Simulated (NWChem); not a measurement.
**C3H6O (propylene oxide): B3LYP/def2-SVP**

Aim: energy and one-electron properties of C3H6O (propylene oxide). 

The calculation is run with NWChem 7.3.0.

5 further runs of the same task are left out: 1 that didn't finish, 4 set aside as unsound or not needed.

**The experiment to reproduce.**

NIST CCCBDB quotes, for the gas: dipole moment 2.01 D.

The runs below are set against these values where they give the same quantity.

## (1) The structure to begin with

C3H6O has 10 atoms, charge 0, and is taken as a singlet. SMILES: `CC1CO1`. The shape is that of a PBE0-D4/def2-TZVP optimisation.

Bond lengths: C1–C2 1.495 Å, C2–C3 1.459 Å, C2–O4 1.420 Å, C3–O4 1.418 Å, C1–H5 1.091 Å, C1–H6 1.093 Å, C1–H7 1.093 Å, C2–H8 1.090 Å, C3–H9 1.088 Å, C3–H10 1.087 Å. Some angles: C1–C2–C3 122.2°, C1–C2–O4 116.7°, C3–C2–O4 59.0°, C2–C3–O4 59.1°, C2–O4–C3 61.9°, C1–C2–H8 115.7°, C3–C2–H8 117.1°, O4–C2–H8 113.3°, C2–C1–H5 110.5°, C2–C1–H6 110.6°.

## (2) The charge distribution at B3LYP/def2-SVP

Input file c3h6o.nw:

```
echo
start c3h6o
title "C3H6O"
memory stack 880 mb heap 220 mb global 1100 mb
charge 0

geometry units atomic noautosym nocenter noautoz
C    0.39835427   0.76193757  -2.19699559
C    0.84810908  -0.44181797   0.31936372
C   -1.03330224  -0.38248057   2.33362279
O   -0.62474346  -2.60914486   0.89913169
H   -1.62251885   0.87437628  -2.59383808
H    1.18882671   2.66999404  -2.23989238
H    1.29446240  -0.33372563  -3.70065067
H    2.82060521  -0.62058606   0.88476977
H   -2.82759720   0.56276044   1.99555079
H   -0.44219591  -0.48112427   4.29893796
end

basis spherical bse
* library def2-SVP
end

dft
xc b3lyp
grid xfine
convergence energy 1e-08
maxiter 100
mulliken
noprint "final vectors analysis"
end

property
dipole
quadrupole
mulliken
end

task dft property
```

The run is started by

```sh
$ nwchem c3h6o.nw > c3h6o.out
```

The program printed:

```text
[...]
          Wavefunction type:  closed shell.
          No. of atoms     :    10
          No. of electrons :    32
[...]
          Charge           :     0
          Spin multiplicity:     1
[...]
          AO basis - number of functions:    86
[...]
              XC Information
              --------------
                         B3LYP Method XC Potential
                     Hartree-Fock (Exact) Exchange  0.200
                        Slater Exchange Functional  0.800 local
                    Becke 1988 Exchange Functional  0.720 non-local
              Lee-Yang-Parr Correlation Functional  0.810
                  VWN I RPA Correlation Functional  0.190 local
[...]
 d= 0,ls=0.0,diis     1   -192.9006913994 -3.18D+02  1.36D-02  5.16D-01     3.0
[...]
 d= 0,ls=0.0,diis     8   -192.9646104942  8.03D-09  4.76D-06  3.69D-07    21.7
         Total DFT energy =     -192.964610494219
      One electron energy =     -508.984026102542
           Coulomb energy =      217.734554849564
    Exchange-Corr. energy =      -27.106621493177
 Nuclear repulsion energy =      125.391482251937
[...]
      Total Density - Mulliken Population Analysis
     ---------------------------------------------
    Atom       Charge   Shell Charges
 -----------   ------   -------------------------------------------------------
    1 C    6     5.90   1.98  0.91  0.03  2.15  0.80  0.03
    2 C    6     6.01   1.99  0.93  0.23  2.09  0.71  0.07
    3 C    6     5.84   1.99  0.92  0.12  2.10  0.65  0.06
    4 O    8     8.34   1.99  1.11  0.75  2.82  1.64  0.02
    5 H    1     1.00   0.75  0.22  0.02
    6 H    1     0.99   0.75  0.22  0.02
    7 H    1     0.98   0.75  0.21  0.02
    8 H    1     0.99   0.76  0.21  0.02
    9 H    1     0.99   0.76  0.21  0.02
   10 H    1     0.98   0.76  0.20  0.02
[...]
   Dipole moment        1.9286227796 Debye(s)
             DMX        0.4805314321 DMXEFC        0.0000000000
             DMY        1.8656202976 DMYEFC        0.0000000000
             DMZ        0.0902012970 DMZEFC        0.0000000000
   -EFC- dipole         0.0000000000 DEBYE(S)
   Total dipole         1.9286227796 DEBYE(S)
[...]
```

Wall time 23 s (1 thread of Intel Xeon 6975P-C (Granite Rapids), shared host); peak memory 0.14 GiB.

Atomic charges (e):

```
atom  Mulliken  Löwdin
  C1    +0.099  -0.060
  C2    -0.013  +0.050
  C3    +0.165  +0.070
  O4    -0.335  -0.190
  H5    +0.004  +0.030
  H6    +0.015  +0.030
  H7    +0.022  +0.030
  H8    +0.011  +0.010
  H9    +0.014  +0.010
 H10    +0.020  +0.010
```

## (3) Summary of results

At B3LYP/def2-SVP:

| quantity | value |
| --- | --- |
| total energy | -192.96461 Eh |
| dipole moment | 1.93 D |

Mulliken charges run from -0.34 on O4 to +0.16 on C3; they depend strongly on the basis. Experiment gives 2.01 D for the dipole moment (NIST CCCBDB), so the computed value is 0.08 D (4 %) too low.
